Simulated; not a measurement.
# BH₃ (singlet): one geometry, many settings at a displaced geometry (v2), part 2 of 2

Gaussian basis; the settings change from run to run. The steps go on from the part before.

## Step 6: MRCISD+Q(2,7)/6-31G*

in.yaml reads:

```yaml
crystal:
  periodic: [false, false, false]
  atoms:
    - {symbol: B, position_ang: [0.018816, 0.006921, -0.002669]}
    - {symbol: H, position_ang: [1.047319, 0.029851, 0.008667]}
    - {symbol: H, position_ang: [-0.678731, 1.009084, -0.002093]}
    - {symbol: H, position_ang: [-0.570411, -1.113167, 0.022054]}
basis:
  gaussian: {orbitals: "6-31G*"}
correlation: {method: fic_mrcisd_q, electrons: valence, active_space: {window: {electrons: 2, orbitals: 7}, states: [{multiplicity: 1, weights: [1, 0.5, 0.5, 0.5]}, {multiplicity: 3, weights: [1]}]}}
accuracy: high
```

Launch:

```
> dft run in.yaml --threads 1 --pin off --events-out ev --progress --plain --max-ram 2393MiB
```

Standard output:

```text
Functional definition: HF
  name "HF"
  cite "Fock, Z. Phys. 61, 126 (1930) doi:10.1007/BF01340294"
  parent pbe
  exchange = exact_x
  correlation = 0
417 factors; integrals over basis functions are off by at most 2.3e-9 eV
mean field evaluation 1: about -717.2012 eV, gradient 9.7e0 eV
mean field evaluation 2: about -717.2015 eV, gradient 9.7e0 eV
mean field evaluation 4: about -717.5875 eV, gradient 2.1e-1 eV
mean field evaluation 8: about -717.5876 eV, gradient 2.1e-4 eV
mean field -717.58761031 eV, -26.3708582805 hartree, gradient 1.1e-8 eV, S^2 0.000000; 0 other end points of the search recorded, 0 dependent functions left out
reference -717.58761031 eV, -26.3708582805 hartree; 4, 4 occupied and 17, 17 virtual orbitals, 417 factors
state -718.02636231 eV, -26.3869821193 hartree
state -711.66816616 eV, -26.1533227204 hartree
state -703.89604217 eV, -25.8677024317 hartree
state -703.47048272 eV, -25.8520634104 hartree
contracted CI cycle   1: correlation 0.00000000 eV, 0.0000000000 hartree, residual 1.17e1 eV
contracted CI cycle   2: correlation -1.97501108 eV, -0.0725803185 hartree, residual 2.31e0 eV
contracted CI cycle   3: correlation -2.05743539 eV, -0.0756093560 hartree, residual 5.68e-1 eV
contracted CI cycle   4: correlation -2.06270634 eV, -0.0758030599 hartree, residual 1.71e-1 eV
contracted CI cycle   5: correlation -2.06312211 eV, -0.0758183393 hartree, residual 4.68e-2 eV
contracted CI cycle   6: correlation -2.06316227 eV, -0.0758198150 hartree, residual 1.72e-2 eV
contracted CI cycle   7: correlation -2.06316822 eV, -0.0758200336 hartree, residual 6.47e-3 eV
contracted CI cycle   8: correlation -2.06316894 eV, -0.0758200600 hartree, residual 1.90e-3 eV
contracted CI cycle   9: correlation -2.06316900 eV, -0.0758200622 hartree, residual 5.51e-4 eV
contracted CI cycle  10: correlation -2.06316900 eV, -0.0758200624 hartree, residual 1.41e-4 eV
contracted CI cycle  11: correlation -2.06316900 eV, -0.0758200624 hartree, residual 3.40e-5 eV
contracted CI cycle  12: correlation -2.06316900 eV, -0.0758200624 hartree, residual 7.86e-6 eV
contracted CI cycle  13: correlation -2.06316900 eV, -0.0758200624 hartree, residual 2.01e-6 eV
state -718.02636231 eV, -26.3869821193 hartree; corrected -720.16478439 eV, -26.4655676809 hartree
contracted CI cycle   1: correlation 0.00000000 eV, 0.0000000000 hartree, residual 1.23e1 eV
contracted CI cycle   2: correlation -2.44968470 eV, -0.0900242524 hartree, residual 2.56e0 eV
contracted CI cycle   3: correlation -2.58048562 eV, -0.0948310974 hartree, residual 8.31e-1 eV
contracted CI cycle   4: correlation -2.59960322 eV, -0.0955336561 hartree, residual 3.70e-1 eV
contracted CI cycle   5: correlation -2.60453396 eV, -0.0957148578 hartree, residual 2.55e-1 eV
contracted CI cycle   6: correlation -2.60726829 eV, -0.0958153423 hartree, residual 1.98e-1 eV
contracted CI cycle   7: correlation -2.60847523 eV, -0.0958596965 hartree, residual 9.44e-2 eV
contracted CI cycle   8: correlation -2.60866243 eV, -0.0958665762 hartree, residual 3.03e-2 eV
contracted CI cycle   9: correlation -2.60867904 eV, -0.0958671867 hartree, residual 8.74e-3 eV
contracted CI cycle  10: correlation -2.60868054 eV, -0.0958672415 hartree, residual 2.82e-3 eV
contracted CI cycle  11: correlation -2.60868068 eV, -0.0958672468 hartree, residual 8.19e-4 eV
contracted CI cycle  12: correlation -2.60868069 eV, -0.0958672472 hartree, residual 2.28e-4 eV
contracted CI cycle  13: correlation -2.60868069 eV, -0.0958672472 hartree, residual 5.81e-5 eV
contracted CI cycle  14: correlation -2.60868069 eV, -0.0958672472 hartree, residual 1.89e-5 eV
contracted CI cycle  15: correlation -2.60868069 eV, -0.0958672472 hartree, residual 8.54e-6 eV
contracted CI cycle  16: correlation -2.60868069 eV, -0.0958672472 hartree, residual 6.79e-6 eV
contracted CI cycle  17: correlation -2.60868069 eV, -0.0958672472 hartree, residual 4.59e-6 eV
contracted CI cycle  18: correlation -2.60868069 eV, -0.0958672472 hartree, residual 1.85e-6 eV
contracted CI cycle  19: correlation -2.60868069 eV, -0.0958672472 hartree, residual 7.04e-7 eV
contracted CI cycle  20: correlation -2.60868069 eV, -0.0958672472 hartree, residual 3.31e-7 eV
contracted CI cycle  21: correlation -2.60868069 eV, -0.0958672472 hartree, residual 1.42e-7 eV
state -711.66816616 eV, -26.1533227204 hartree; corrected -714.48733035 eV, -26.2569250933 hartree
contracted CI cycle   1: correlation 0.00000000 eV, 0.0000000000 hartree, residual 1.19e1 eV
contracted CI cycle   2: correlation -2.49589897 eV, -0.0917225952 hartree, residual 2.54e0 eV
contracted CI cycle   3: correlation -2.65075733 eV, -0.0974135351 hartree, residual 1.03e0 eV
contracted CI cycle   4: correlation -2.68480284 eV, -0.0986646846 hartree, residual 5.37e-1 eV
contracted CI cycle   5: correlation -2.69591938 eV, -0.0990732099 hartree, residual 3.70e-1 eV
contracted CI cycle   6: correlation -2.70295998 eV, -0.0993319472 hartree, residual 4.16e-1 eV
contracted CI cycle   7: correlation -2.69704249 eV, -0.0991144832 hartree, residual 3.69e-1 eV
contracted CI cycle   8: correlation -2.70036642 eV, -0.0992366357 hartree, residual 1.70e-1 eV
contracted CI cycle   9: correlation -2.70134986 eV, -0.0992727765 hartree, residual 1.00e-1 eV
contracted CI cycle  10: correlation -2.70163740 eV, -0.0992833433 hartree, residual 4.80e-2 eV
contracted CI cycle  11: correlation -2.70171916 eV, -0.0992863477 hartree, residual 3.07e-2 eV
contracted CI cycle  12: correlation -2.70176118 eV, -0.0992878920 hartree, residual 2.41e-2 eV
contracted CI cycle  13: correlation -2.70203958 eV, -0.0992981230 hartree, residual 3.03e-1 eV
contracted CI cycle  14: correlation -2.70176682 eV, -0.0992880994 hartree, residual 1.74e-2 eV
contracted CI cycle  15: correlation -2.70177451 eV, -0.0992883818 hartree, residual 6.85e-3 eV
contracted CI cycle  16: correlation -2.70177567 eV, -0.0992884245 hartree, residual 2.84e-3 eV
contracted CI cycle  17: correlation -2.70177590 eV, -0.0992884331 hartree, residual 1.47e-3 eV
contracted CI cycle  18: correlation -2.70177597 eV, -0.0992884355 hartree, residual 7.18e-4 eV
contracted CI cycle  19: correlation -2.70177607 eV, -0.0992884392 hartree, residual 4.27e-3 eV
contracted CI cycle  20: correlation -2.70177597 eV, -0.0992884356 hartree, residual 4.45e-4 eV
contracted CI cycle  21: correlation -2.70177597 eV, -0.0992884357 hartree, residual 1.63e-4 eV
contracted CI cycle  22: correlation -2.70177598 eV, -0.0992884358 hartree, residual 7.98e-5 eV
contracted CI cycle  23: correlation -2.70177598 eV, -0.0992884358 hartree, residual 5.37e-5 eV
contracted CI cycle  24: correlation -2.70177598 eV, -0.0992884358 hartree, residual 2.90e-5 eV
contracted CI cycle  25: correlation -2.70177598 eV, -0.0992884358 hartree, residual 4.55e-5 eV
contracted CI cycle  26: correlation -2.70177598 eV, -0.0992884358 hartree, residual 2.05e-5 eV
contracted CI cycle  27: correlation -2.70177598 eV, -0.0992884358 hartree, residual 7.47e-6 eV
contracted CI cycle  28: correlation -2.70177598 eV, -0.0992884358 hartree, residual 3.45e-6 eV
contracted CI cycle  29: correlation -2.70177598 eV, -0.0992884358 hartree, residual 2.30e-6 eV
contracted CI cycle  30: correlation -2.70177598 eV, -0.0992884358 hartree, residual 1.81e-6 eV
contracted CI cycle  31: correlation -2.70177598 eV, -0.0992884358 hartree, residual 1.83e-6 eV
contracted CI cycle  32: correlation -2.70177598 eV, -0.0992884358 hartree, residual 1.90e-6 eV
contracted CI cycle  33: correlation -2.70177598 eV, -0.0992884358 hartree, residual 6.37e-7 eV
state -703.89604217 eV, -25.8677024317 hartree; corrected -706.95621514 eV, -25.9801617143 hartree
contracted CI cycle   1: correlation 0.00000000 eV, 0.0000000000 hartree, residual 1.18e1 eV
contracted CI cycle   2: correlation -2.39734890 eV, -0.0881009472 hartree, residual 2.43e0 eV
contracted CI cycle   3: correlation -2.53110314 eV, -0.0930163246 hartree, residual 9.33e-1 eV
contracted CI cycle   4: correlation -2.55869993 eV, -0.0940304881 hartree, residual 5.16e-1 eV
contracted CI cycle   5: correlation -2.56887788 eV, -0.0944045207 hartree, residual 3.75e-1 eV
contracted CI cycle   6: correlation -2.58405422 eV, -0.0949622412 hartree, residual 9.22e-1 eV
contracted CI cycle   7: correlation -2.57014145 eV, -0.0944509563 hartree, residual 3.78e-1 eV
contracted CI cycle   8: correlation -2.57720369 eV, -0.0947104887 hartree, residual 3.55e-1 eV
contracted CI cycle   9: correlation -2.58278904 eV, -0.0949157466 hartree, residual 2.65e-1 eV
contracted CI cycle  10: correlation -2.58488849 eV, -0.0949929001 hartree, residual 1.31e-1 eV
contracted CI cycle  11: correlation -2.58557894 eV, -0.0950182734 hartree, residual 9.67e-2 eV
contracted CI cycle  12: correlation -2.58230590 eV, -0.0948979917 hartree, residual 8.44e-1 eV
contracted CI cycle  13: correlation -2.58569350 eV, -0.0950224834 hartree, residual 8.61e-2 eV
contracted CI cycle  14: correlation -2.58600873 eV, -0.0950340678 hartree, residual 6.09e-2 eV
contracted CI cycle  15: correlation -2.58613096 eV, -0.0950385599 hartree, residual 3.50e-2 eV
contracted CI cycle  16: correlation -2.58617356 eV, -0.0950401254 hartree, residual 2.15e-2 eV
contracted CI cycle  17: correlation -2.58623882 eV, -0.0950425234 hartree, residual 8.63e-2 eV
contracted CI cycle  18: correlation -2.58617754 eV, -0.0950402717 hartree, residual 1.61e-2 eV
contracted CI cycle  19: correlation -2.58618455 eV, -0.0950405294 hartree, residual 8.02e-3 eV
contracted CI cycle  20: correlation -2.58618623 eV, -0.0950405909 hartree, residual 3.49e-3 eV
contracted CI cycle  21: correlation -2.58618656 eV, -0.0950406030 hartree, residual 1.62e-3 eV
contracted CI cycle  22: correlation -2.58618799 eV, -0.0950406558 hartree, residual 2.47e-2 eV
contracted CI cycle  23: correlation -2.58618658 eV, -0.0950406038 hartree, residual 1.18e-3 eV
contracted CI cycle  24: correlation -2.58618662 eV, -0.0950406053 hartree, residual 6.21e-4 eV
contracted CI cycle  25: correlation -2.58618663 eV, -0.0950406057 hartree, residual 3.33e-4 eV
contracted CI cycle  26: correlation -2.58618664 eV, -0.0950406060 hartree, residual 3.39e-4 eV
contracted CI cycle  27: correlation -2.58618666 eV, -0.0950406069 hartree, residual 1.81e-3 eV
contracted CI cycle  28: correlation -2.58618664 eV, -0.0950406060 hartree, residual 3.40e-4 eV
contracted CI cycle  29: correlation -2.58618664 eV, -0.0950406061 hartree, residual 1.68e-4 eV
contracted CI cycle  30: correlation -2.58618664 eV, -0.0950406062 hartree, residual 7.38e-5 eV
contracted CI cycle  31: correlation -2.58618664 eV, -0.0950406062 hartree, residual 3.11e-5 eV
contracted CI cycle  32: correlation -2.58618664 eV, -0.0950406062 hartree, residual 1.32e-4 eV
contracted CI cycle  33: correlation -2.58618664 eV, -0.0950406062 hartree, residual 1.76e-5 eV
contracted CI cycle  34: correlation -2.58618664 eV, -0.0950406062 hartree, residual 6.65e-6 eV
contracted CI cycle  35: correlation -2.58618664 eV, -0.0950406062 hartree, residual 3.99e-6 eV
contracted CI cycle  36: correlation -2.58618664 eV, -0.0950406062 hartree, residual 3.57e-6 eV
contracted CI cycle  37: correlation -2.58618664 eV, -0.0950406062 hartree, residual 4.15e-5 eV
contracted CI cycle  38: correlation -2.58618664 eV, -0.0950406062 hartree, residual 2.74e-6 eV
contracted CI cycle  39: correlation -2.58618664 eV, -0.0950406062 hartree, residual 1.26e-6 eV
contracted CI cycle  40: correlation -2.58618664 eV, -0.0950406062 hartree, residual 8.75e-7 eV
contracted CI cycle  41: correlation -2.58618664 eV, -0.0950406062 hartree, residual 7.94e-7 eV
contracted CI cycle  42: correlation -2.58618664 eV, -0.0950406062 hartree, residual 3.40e-6 eV
contracted CI cycle  43: correlation -2.58618664 eV, -0.0950406062 hartree, residual 6.00e-7 eV
contracted CI cycle  44: correlation -2.58618664 eV, -0.0950406062 hartree, residual 3.19e-7 eV
contracted CI cycle  45: correlation -2.58618664 eV, -0.0950406062 hartree, residual 2.79e-7 eV
contracted CI cycle  46: correlation -2.58618664 eV, -0.0950406062 hartree, residual 2.52e-7 eV
contracted CI cycle  47: correlation -2.58618664 eV, -0.0950406062 hartree, residual 3.54e-7 eV
contracted CI cycle  48: correlation -2.58618664 eV, -0.0950406062 hartree, residual 2.50e-7 eV
contracted CI cycle  49: correlation -2.58618664 eV, -0.0950406062 hartree, residual 1.10e-7 eV
contracted CI cycle  50: correlation -2.58618664 eV, -0.0950406062 hartree, residual 4.69e-8 eV
contracted CI cycle  51: correlation -2.58618664 eV, -0.0950406062 hartree, residual 1.72e-8 eV
state -703.47048272 eV, -25.8520634104 hartree; corrected -706.42298133 eV, -25.9605657333 hartree
state -712.35496558 eV, -26.1785621334 hartree
contracted CI cycle   1: correlation 0.00000000 eV, 0.0000000000 hartree, residual 1.21e1 eV
contracted CI cycle   2: correlation -2.30926091 eV, -0.0848637731 hartree, residual 2.38e0 eV
contracted CI cycle   3: correlation -2.42823647 eV, -0.0892360443 hartree, residual 7.61e-1 eV
contracted CI cycle   4: correlation -2.44688609 eV, -0.0899214054 hartree, residual 3.76e-1 eV
contracted CI cycle   5: correlation -2.45177904 eV, -0.0901012180 hartree, residual 2.09e-1 eV
contracted CI cycle   6: correlation -2.45315444 eV, -0.0901517630 hartree, residual 1.18e-1 eV
contracted CI cycle   7: correlation -2.45378010 eV, -0.0901747555 hartree, residual 8.84e-2 eV
contracted CI cycle   8: correlation -2.45401660 eV, -0.0901834467 hartree, residual 3.82e-2 eV
contracted CI cycle   9: correlation -2.45404449 eV, -0.0901844715 hartree, residual 9.96e-3 eV
contracted CI cycle  10: correlation -2.45404633 eV, -0.0901845393 hartree, residual 2.53e-3 eV
contracted CI cycle  11: correlation -2.45404644 eV, -0.0901845434 hartree, residual 6.56e-4 eV
contracted CI cycle  12: correlation -2.45404645 eV, -0.0901845437 hartree, residual 1.85e-4 eV
contracted CI cycle  13: correlation -2.45404645 eV, -0.0901845437 hartree, residual 5.79e-5 eV
contracted CI cycle  14: correlation -2.45404645 eV, -0.0901845438 hartree, residual 1.78e-5 eV
contracted CI cycle  15: correlation -2.45404645 eV, -0.0901845438 hartree, residual 4.79e-6 eV
contracted CI cycle  16: correlation -2.45404645 eV, -0.0901845438 hartree, residual 1.76e-6 eV
contracted CI cycle  17: correlation -2.45404645 eV, -0.0901845438 hartree, residual 1.41e-6 eV
contracted CI cycle  18: correlation -2.45404645 eV, -0.0901845438 hartree, residual 9.50e-7 eV
contracted CI cycle  19: correlation -2.45404645 eV, -0.0901845438 hartree, residual 3.20e-7 eV
contracted CI cycle  20: correlation -2.45404645 eV, -0.0901845438 hartree, residual 1.04e-7 eV
state -712.35496558 eV, -26.1785621334 hartree; corrected -714.98142331 eV, -26.2750826747 hartree
Total energy: -714.02270603 eV, -26.2398504646 hartree
```

Run time: 5.5 s. Hardware: 1 thread of Arm Neoverse V2, shared host.

From the report: 49 determinants; active occupations (of the averaged states) 1.27, 0.43, 0.15, 0.14, 0.01, 0.00, 0.00.

## Step 7: The runs in one table

| level | correlated | functions | energy (eV) | time |
| --- | --- | --- | --- | --- |
| MP2 on RHF/6-31++G** | valence | 37 | -720.2501 | 0.09 s |
| BCCD(T) on RHF/def2-mTZVP | all | 28 | -720.8184 | 0.15 s |
| CCSDTQ on RHF/STO-3G | outside noble gas | 8 | -710.2138 | 0.12 s |
| BCCD/aug-cc-pVDZ (on B3LYP orbitals) | all | 50 | -720.9123 | 4.1 s |
| MRCISD+Q(2,7)/6-31G* (mean of several states) | valence | 21 | -714.0227 | 5.5 s |

## Step 8: Results

The summary covers parts 1 to 2.

| quantity | value |
| --- | --- |
| runs | 5 |
| quickest | MP2 on RHF/6-31++G**, 0.09 s |
| slowest | MRCISD+Q(2,7)/6-31G* (mean of several states), 5.5 s |

In words: Total energies in different bases, with other cores or another treatment of relativity can't be set against each other. MRCISD+Q(2,7)/6-31G* (mean of several states) took 61 times as long as MP2 on RHF/6-31++G**; the jobs differ in more than the method.
